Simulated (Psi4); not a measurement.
# H2CO (formaldehyde): a chain of runs

Aim: a series of 10 runs (PBE-D4/def2-SVP, PBE0-D4/def2-TZVP, PBE-D4/def2-TZVPP, r2SCAN-D4/def2-TZVPP, B3LYP-D4/def2-TZVPP, PBE0-D4/def2-TZVPP, wB97M-V/def2-TZVPP, CCSD(T)/def2-TZVPP, and more) of H2CO (formaldehyde). 

Program for the calculation: Psi4 1.11.

**Experimental background.**

Formaldehyde is a planar molecule in its electronic ground state, X̃ ¹A₁. The ground-state rotational constants from earlier work, based on microwave frequencies and combination differences, are A″ = 281970.572 ± 0.024 MHz, B″ = 38836.0455 ± 0.0013 MHz and C″ = 34002.2034 ± 0.0012 MHz, as quoted in [1]. A fit to the Doppler-limited ultraviolet 2₀¹4₀³ band of the vapour at 293 K and 50 Pa gives 281970.85 ± 0.27, 38836.53 ± 0.27 and 34002.67 ± 0.16 MHz [1]. The two sets differ by less than 0.5 MHz, though for C″ this is about three times the fit uncertainty; the earlier set is the more precise. All these constants include zero-point motion. Those of the equilibrium structure are higher, by roughly 1 % for A and less for B and C.

The near-ultraviolet absorption leads to the Ã ¹A₂ state, which is pyramidal at equilibrium. Laser absorption at 293 K places the origin of the 2₀¹4₀³ band at 30340.08 cm⁻¹ and that of the 2₀²4₀¹ band at 919120592 ± 48 MHz, where the uncertainty is that of the fit only and the absolute accuracy is about 600 MHz [1]. Both upper levels carry quanta of C=O stretching and out-of-plane bending, so neither origin is a vertical or a 0–0 excitation energy. The upper-state constants A′, B′ and C′ are 246402.8 ± 4.0, 33158.0 ± 1.9 and 30268.8 ± 2.3 MHz for the level 2¹4³, and 259111.6 ± 4.3, 32952.3 ± 3.3 and 29764.4 ± 3.9 MHz for 2²4¹ [1]. Data at the high-wavenumber end were excluded from the 2₀¹4₀³ fit because line positions there were strongly perturbed [1].

Dual-comb spectroscopy of the vapour, at a resolution of 50 GHz, identified individual rovibronic transitions at 873.8, 874.6 and 875.4 THz (each ± 0.1 THz) in the 4₀³ band, and at 884.5 ± 0.2, 885.3 ± 0.2 and 886.2 ± 0.1 THz in the 2₀¹4₀¹ band [2]. These are not band maxima.

Photoionization of the gas, made by pyrolysis of paraformaldehyde, gives an appearance energy of 10.88 ± 0.04 eV for H₂CO⁺, from a linear extrapolation at threshold [3]. The source finds it in excellent agreement with the literature ionization energy [3].

The vibrational frequencies come from molecules in cold solids. In an argon matrix at 11 K, formaldehyde from irradiated methanol ice has its C=O stretch at 1742.1 cm⁻¹ and its CH₂ scissoring mode at 1499.1 cm⁻¹ [5]. Formaldehyde ice at 15 K absorbs near 1727 cm⁻¹ and at 1499 and 1253 cm⁻¹ [4]; the last band is probably the CH₂ rock. Formaldehyde formed from OCS and hydrogen atoms on amorphous water ice at 10 K has bands at 1720 and 1500 cm⁻¹ [6]. The C=O stretch is thus 15 to 22 cm⁻¹ lower in the ices than in argon, presumably through stronger intermolecular interactions, while the scissoring mode hardly moves. For the C=O stretch, the argon value is the closest of these to the free molecule. Harmonic frequencies for both modes lie higher than the observed fundamentals, by roughly 30 cm⁻¹, because of anharmonicity.

Sources

[1] "Spectroscopy of formaldehyde in the 30140-30790cm^-1 range" (2008, arXiv:0804.0207)
[2] "Broadband near-ultraviolet dual comb spectroscopy" (2023, arXiv:2312.07038)
[3] "Experimental Characterization of the Isomer-Selective Generation of the Astrochemically Relevant Hydroxymethylene Radical Cation (HCOH•+/DCOH•+)" (2024, doi:10.1021/acs.jpclett.4c02374)
[4] "H-atom addition and abstraction reactions in mixed CO, H2CO and CH3OH ices: an extended view on complex organic molecule formation" (2016, arXiv:1606.01049)
[5] "VIZSLA -- Versatile Ice Zigzag Sublimation Setup for Laboratory Astrochemistry" (2021, arXiv:2107.00445)
[6] "Successive H-atom addition to solid OCS on compact amorphous solid water" (2021, arXiv:2109.02296)

This is context; the session makes no direct comparison.

### 1 The system as given

The species is H2CO (4 atoms), meant as a singlet with charge 0. As SMILES, `C=O`. The shape is that of a GFN2-xTB, rattled optimisation. The run starts from this shape.

Bond lengths: C1–O2 1.217 Å, C1–H3 1.078 Å, C1–H4 1.128 Å. Angles: O2–C1–H3 119.4°, O2–C1–H4 121.3°, H3–C1–H4 118.6°.

### 2 A structure relaxation at PBE-D4/def2-SVP (density fitting) (run 1)

The input, job.py:

```python
import psi4

psi4.set_memory(3300000000)
psi4.set_num_threads(2)
psi4.core.set_output_file('output.dat', False)

m = psi4.geometry("""
C     -0.062180    -0.010820    -0.001459
O      0.699719     0.529664     0.777962
H     -0.527674     0.573937    -0.777995
H     -0.170891    -1.133482    -0.031369
symmetry c1
""")

options = {'basis': 'def2-SVP', 'scf_type': 'df', 'geom_maxiter': 60, 'max_force_g_convergence': 0.0005}
psi4.set_options(options)

E = psi4.optimize("PBE-D4")
print(f'PBE-D4 energy: {E:.10f} Eh')
m.save_xyz_file('final.xyz', False)
```

Run with:

```console
python job.py
```

output.dat:

```text
[...]
  Running in c1 symmetry.
[...]
  Nuclear repulsion =   31.123605535922305
[...]
  Multiplicity = 1
[...]
  Nalpha       = 8
  Nbeta        = 8
[...]
    Number of basis functions: 38
[...]
   @DF-RKS iter   1:  -114.16243461528178   -2.42926e-01   1.30859e-02 ADIIS/DIIS
[...]
   @DF-RKS iter   7:  -114.28435795094161   -5.40012e-13   4.75051e-09 DIIS
[...]
  @DF-RKS Final Energy:  -114.28435795094161
   => Energetics <=
    Nuclear Repulsion Energy =             31.0283475327927540
    One-Electron Energy =                -216.8386688721997189
    Two-Electron Energy =                  86.0643380699219165
    DFT Exchange-Correlation Energy =     -14.5374817082243357
    Empirical Dispersion Energy =          -0.0008929732322368
    VV10 Nonlocal Energy =                  0.0000000000000000
    Total Energy =                       -114.2843579509416116
[...]
 Multipole Moments:
 ------------------------------------------------------------------------------------
     Multipole            Electronic (a.u.)      Nuclear  (a.u.)        Total (a.u.)
 ------------------------------------------------------------------------------------
 L = 1.  Multiply by 2.5417464519 to convert [e a0] to [Debye]
 Dipole X            :          0.8956832           -1.3544713           -0.4587881
 Dipole Y            :          0.6613137           -1.0012711           -0.3399574
 Dipole Z            :          1.0114355           -1.5295037           -0.5180682
 Magnitude           :                                                    0.7710073
[...]
  -Total Gradient:
     Atom            X                  Y                   Z
    ------   -----------------  -----------------  -----------------
       1        0.000081733660    -0.000384834045     0.000094321552
       2        0.000075757578     0.000040600015     0.000113556527
       3       -0.000196835650     0.000206762231    -0.000258509848
       4        0.000030778134     0.000130946015     0.000040914503
[...]
    Final optimized geometry and variables:
    Molecular point group: c1
    Full point group: C1
    Geometry (in Angstrom), charge = 0, multiplicity = 1:
    C           -0.358734633672    -0.265471443946    -0.405241185175
    O            0.360289442441     0.266550283531     0.406959772365
    H           -0.914235147601     0.314547120699    -1.204652999336
    H           -0.532427933278    -1.383970547453    -0.428956543811
[...]
```

Standard output:

```text
Some dependencies such as QCElemental have not yet finished migration to pydantic v2. If issues are encountered please downgrade pydantic or upgrade QCElemental as appropriate
	Energy has increased in a minimization.
	Energy ratio indicates iffy step.
	Intrafrag trust radius decreased to  0.125.
	Previous geometry is closer to target in internal coordinates, so using that one.

	Best geometry has RMS(Delta(q)) = 1.43e-06

Optimizer: Optimization complete!
PBE-D4 energy: -114.2843579509 Eh
```

Wall time 26 s (2 threads of Intel Xeon at 2.50GHz (Skylake/Cascade Lake), shared host); peak memory 0.33 GiB.

The path in brief:

```csv
step,energy from the first frame kept (eV),largest force (eV/Å)
0,0.0000,2.1703
1,-0.0566,1.0730
2,0.0041,1.5496
3,-0.0654,0.7524
4,-0.0821,0.1186
5,-0.0824,0.0208
```

After the run. Bond lengths: C1–O2 1.208 Å, C1–H3 1.133 Å, C1–H4 1.132 Å. Angles: O2–C1–H3 122.7°, O2–C1–H4 122.7°, H3–C1–H4 114.6°.

### 3 A geometry optimisation at PBE0-D4/def2-TZVP (density fitting) (run 2)

The input, ch2o.py:

```python
import psi4

psi4.set_memory(3300000000)
psi4.set_num_threads(2)
psi4.core.set_output_file('ch2o.out', False)

m = psi4.geometry("""
0 1
C     -0.034124    -0.006290    -0.018370
O      0.684900     0.525731     0.793831
H     -0.589624     0.573728    -0.817782
H     -0.207817    -1.124790    -0.042085
symmetry c1
""")

psi4.set_options(dict(basis='def2-TZVP', scf_type='df', geom_maxiter=50, max_force_g_convergence=0.0002))

energy_value = psi4.optimize("PBE0-D4", molecule=m)
print(f'PBE0-D4 energy: {energy_value:.10f} Eh')
print(m.to_string(dtype='xyz', units='Angstrom'))
```

Run with:

```console
python ch2o.py
```

ch2o.out:

```text
[...]
  Running in c1 symmetry.
[...]
  Nuclear repulsion =   31.028352621611507
[...]
  Multiplicity = 1
[...]
  Nalpha       = 8
  Nbeta        = 8
[...]
    Number of basis functions: 74
[...]
   @DF-RKS iter   1:  -114.31141242694605   -4.15931e-01   6.97396e-03 ADIIS/DIIS
[...]
   @DF-RKS iter   6:  -114.41942593589165   -4.26326e-12   4.00900e-09 DIIS
[...]
  @DF-RKS Final Energy:  -114.41942593589165
   => Energetics <=
    Nuclear Repulsion Energy =             31.4585717452286460
    One-Electron Energy =                -217.8425971884849446
    Two-Electron Energy =                  83.0312776403658717
    DFT Exchange-Correlation Energy =     -11.0659570330358257
    Empirical Dispersion Energy =          -0.0007210999654029
    VV10 Nonlocal Energy =                  0.0000000000000000
    Total Energy =                       -114.4194259358916526
[...]
 Multipole Moments:
 ------------------------------------------------------------------------------------
     Multipole            Electronic (a.u.)      Nuclear  (a.u.)        Total (a.u.)
 ------------------------------------------------------------------------------------
 L = 1.  Multiply by 2.5417464519 to convert [e a0] to [Debye]
 Dipole X            :          0.7801231           -1.3214533           -0.5413302
 Dipole Y            :          0.5771644           -0.9777115           -0.4005472
 Dipole Z            :          0.8808284           -1.4921808           -0.6113524
 Magnitude           :                                                    0.9095209
[...]
  -Total Gradient:
     Atom            X                  Y                   Z
    ------   -----------------  -----------------  -----------------
       1        0.000082934130     0.000045545774     0.000048113320
       2       -0.000054563755    -0.000034502582    -0.000046738747
       3       -0.000017339875    -0.000002348521    -0.000005212581
       4       -0.000015939614    -0.000012330826    -0.000001714535
[...]
    Final optimized geometry and variables:
    Molecular point group: c1
    Full point group: C1
    Geometry (in Angstrom), charge = 0, multiplicity = 1:
    C           -0.355649187026    -0.263182150798    -0.401706401070
    O            0.355753955994     0.263248220767     0.401797632553
    H           -0.893825245940     0.315657235467    -1.179233974260
    H           -0.517594258329    -1.359932751252    -0.414536732785
[...]
```

The script printed:

```text
Some dependencies such as QCElemental have not yet finished migration to pydantic v2. If issues are encountered please downgrade pydantic or upgrade QCElemental as appropriate
	Energy has increased in a minimization.
	Energy ratio indicates iffy step.
	Intrafrag trust radius decreased to   0.25.
Optimizer: Optimization complete!
PBE0-D4 energy: -114.4194259359 Eh
4
0 1 CH2O
C                    -0.355649187026    -0.263182150798    -0.401706401070
O                     0.355753955994     0.263248220767     0.401797632553
H                    -0.893825245940     0.315657235467    -1.179233974260
H                    -0.517594258329    -1.359932751252    -0.414536732785
```

Run time: 23 s. Hardware: 2 threads of Intel Xeon at 2.50GHz (Skylake/Cascade Lake), shared host; peak memory 0.45 GiB.

Step by step:

```csv
step,energy from the first frame kept (eV),largest force (eV/Å)
0,0.0000,1.3265
1,-0.0274,0.0847
2,-0.0160,0.6281
3,-0.0275,0.0295
4,-0.0275,0.0055
```

After the run. Bond lengths: C1–O2 1.195 Å, C1–H3 1.109 Å, C1–H4 1.109 Å. Angles: O2–C1–H3 122.0°, O2–C1–H4 122.0°, H3–C1–H4 115.9°.

Runs 3 to 8 aren't shown in full; the table further down has their settings and results.

### 4 The energy at CCSD(T)/def2-TZVPP (density fitting, density fitting for correlation) (run 9)

The input, ch2o.sdf:

```

     RDKit          3D

  4  3  0  0  0  0  0  0  0  0999 V2000
   -0.0310   -0.0040   -0.0148 C   0  0  0  0  0  0  0  0  0  0  0  0
    0.6804    0.5224    0.7887 O   0  0  0  0  0  0  0  0  0  0  0  0
   -0.5692    0.5748   -0.7924 H   0  0  0  0  0  0  0  0  0  0  0  0
   -0.1930   -1.1008   -0.0277 H   0  0  0  0  0  0  0  0  0  0  0  0
  2  1  2  0
  3  1  1  0
  4  1  1  0
M  END
$$$$
```

The input, job.py:

```python
import psi4
from rdkit import Chem

psi4.set_memory('3300 MB')
psi4.set_num_threads(2)
psi4.set_output_file('output.dat', False)

rd = Chem.SDMolSupplier('ch2o.sdf', removeHs=False, sanitize=False)[0]
xyz = rd.GetConformer().GetPositions()
atoms = '\n'.join(f'{a.GetSymbol()} {x:.4f} {y:.4f} {z:.4f}' for a, (x, y, z) in zip(rd.GetAtoms(), xyz))
molecule = psi4.geometry('0 1\n' + atoms + '\nsymmetry c1')

psi4.set_options({
    'basis': 'def2-TZVPP',
    'reference': 'rhf',
    'scf_type': 'df',
    'num_frozen_docc': 2,
    'cc_type': 'df',
})

result = psi4.energy('ccsd(t)', molecule=molecule)
print(f'total energy {result:.8f} hartree = {result * 27.211386:.5f} eV')
```

Run with:

```console
python job.py
```

output.dat:

```text
[...]
  Running in c1 symmetry.
[...]
  Nuclear repulsion =   31.458497198605812
[...]
  Multiplicity = 1
[...]
  Nalpha       = 8
  Nbeta        = 8
[...]
    Number of basis functions: 90
[...]
   @DF-RHF iter   1:  -113.85482859739670   -6.96133e-01   4.30145e-03 DIIS/ADIIS
[...]
   @DF-RHF iter  11:  -113.91761046234596   -1.03739e-12   1.39004e-09 DIIS
[...]
    Orbital Energies [Eh]
    ---------------------
    Doubly Occupied:
       1A    -20.574927     2A    -11.339977     3A     -1.412190
       4A     -0.866389     5A     -0.694548     6A     -0.654745
       7A     -0.541395     8A     -0.440905
[...]
  @DF-RHF Final Energy:  -113.91761046234596
   => Energetics <=
    Nuclear Repulsion Energy =             31.4584971986058122
    One-Electron Energy =                -217.7020623119707636
    Two-Electron Energy =                  72.3259546510189892
    Total Energy =                       -113.9176104623459622
[...]
 Multipole Moments:
 ------------------------------------------------------------------------------------
     Multipole            Electronic (a.u.)      Nuclear  (a.u.)        Total (a.u.)
 ------------------------------------------------------------------------------------
 L = 1.  Multiply by 2.5417464519 to convert [e a0] to [Debye]
 Dipole X            :          0.6752409           -1.3215191           -0.6462783
 Dipole Y            :          0.4995815           -0.9777589           -0.4781774
 Dipole Z            :          0.7624069           -1.4923010           -0.7298940
 Magnitude           :                                                    1.0858520
[...]
      * MP2 total energy:                  -114.310425152245
[...]
      * CCSD total energy:                 -114.321446667697
[...]
      * CCSD(T) total energy                -114.337666704056
[...]
```

Standard output:

```text
total energy -114.33766670 hartree = -3111.28638 eV
```

It took 21 s on 2 threads of Intel Xeon at 2.50GHz (Skylake/Cascade Lake), shared host; peak memory 0.27 GiB.

### 5 The energy at MP2/def2-QZVPP (density fitting, density fitting for correlation) (run 10)

The input, run.py:

```python
import psi4

psi4.set_memory('3300 MB')
psi4.set_num_threads(2)
psi4.core.set_output_file('ch2o.out', False)

m = psi4.geometry("""
C     -0.031039    -0.004001    -0.014835
O      0.680365     0.522429     0.788669
H     -0.569215     0.574838    -0.792363
H     -0.192984    -1.100752    -0.027666
symmetry c1
""")

options = {'basis': 'def2-QZVPP', 'reference': 'rhf', 'scf_type': 'df', 'num_frozen_docc': 2}
psi4.set_options(options)

e_tot, wfn = psi4.energy('mp2', return_wfn=True)
print('E =', round(e_tot, 9))
```

Run with:

```console
python run.py
```

ch2o.out:

```text
[...]
  Running in c1 symmetry.
[...]
  Nuclear repulsion =   31.458563327541764
[...]
  Multiplicity = 1
[...]
  Nalpha       = 8
  Nbeta        = 8
[...]
    Number of basis functions: 174
[...]
   @DF-RHF iter   1:  -113.86028962356133   -7.13877e-01   2.23035e-03 DIIS/ADIIS
[...]
   @DF-RHF iter  10:  -113.92305202403377   -2.16716e-11   5.72417e-09 DIIS
[...]
    Orbital Energies [Eh]
    ---------------------
    Doubly Occupied:
       1A    -20.575533     2A    -11.340550     3A     -1.412833
       4A     -0.867157     5A     -0.695209     6A     -0.655397
       7A     -0.542098     8A     -0.441675
[...]
  @DF-RHF Final Energy:  -113.92305202403377
   => Energetics <=
    Nuclear Repulsion Energy =             31.4585633275417642
    One-Electron Energy =                -217.7023291414274411
    Two-Electron Energy =                  72.3207137898519221
    Total Energy =                       -113.9230520240337654
[...]
 Multipole Moments:
 ------------------------------------------------------------------------------------
     Multipole            Electronic (a.u.)      Nuclear  (a.u.)        Total (a.u.)
 ------------------------------------------------------------------------------------
 L = 1.  Multiply by 2.5417464519 to convert [e a0] to [Debye]
 Dipole X            :          0.6697957           -1.3214541           -0.6516583
 Dipole Y            :          0.4955274           -0.9777118           -0.4821844
 Dipole Z            :          0.7562262           -1.4921817           -0.7359554
 Magnitude           :                                                    1.0948931
[...]
```

Standard output:

```text
E = -114.344801706
```

Run time: 8.1 s. Hardware: 2 threads of Intel Xeon at 2.50GHz (Skylake/Cascade Lake), shared host; peak memory 0.33 GiB.

### 6 All runs side by side

```
run                                                                  level  geom maxiter  max force g convergence  energy (Eh)  dipole moment (D)  HOMO energy (eV)  LUMO energy (eV)  wall time
  1                                      PBE-D4/def2-SVP (density fitting)            60                   0.0005  -114.284358               1.96             -5.96             -2.33       26 s
  2                                    PBE0-D4/def2-TZVP (density fitting)            50                   0.0002  -114.419426               2.31             -7.82             -1.24       23 s
  3                                    PBE0-D4/def2-TZVP (density fitting)             –                        –  -114.419426               2.31                 –                 –       88 s
  4                                    PBE-D4/def2-TZVPP (density fitting)             –                        –  -114.420673               2.12             -6.18             -2.52       12 s
  5                                 r2SCAN-D4/def2-TZVPP (density fitting)             –                        –  -114.486538               2.23             -6.50             -2.24       21 s
  6                                  B3LYP-D4/def2-TZVPP (density fitting)             –                        –  -114.556472               2.31             -7.60             -1.58       11 s
  7                                   PBE0-D4/def2-TZVPP (density fitting)             –                        –  -114.420070               2.31             -7.82             -1.25       13 s
  8                                   wB97M-V/def2-TZVPP (density fitting)             –                        –  -114.508584               2.33            -10.31              1.05       21 s
  9  CCSD(T)/def2-TZVPP (density fitting, density fitting for correlation)             –                        –  -114.337667                  –            -12.00              3.05       21 s
 10      MP2/def2-QZVPP (density fitting, density fitting for correlation)             –                        –  -114.344802                  –            -12.02              2.68      8.1 s
```

### 7 Outcome

```
                                                           quantity          value
                               run 10, MP2/def2-QZVPP: total energy  -114.34480 Eh
        run 10, MP2/def2-QZVPP: HOMO energy (Hartree–Fock orbitals)      -12.02 eV
        run 10, MP2/def2-QZVPP: LUMO energy (Hartree–Fock orbitals)        2.68 eV
      run 10, MP2/def2-QZVPP: HOMO–LUMO gap (Hartree–Fock orbitals)       14.69 eV
run 10, MP2/def2-QZVPP: correlation energy (2 core orbitals frozen)     -421.7 mEh
```

**Reading.** Over runs 3, 4, 5, 6, 7, 8 the dipole moment (its size) runs from 2.12 D (PBE-D4/def2-TZVPP) to 2.33 D (wB97M-V/def2-TZVPP). Over runs 4, 5, 6, 7, 8 the HOMO–LUMO gap runs from 3.67 eV (PBE-D4/def2-TZVPP) to 11.36 eV (wB97M-V/def2-TZVPP). Totals of different functionals can't be ranked against each other. All runs together took 4.1 min, the longest 88 s.
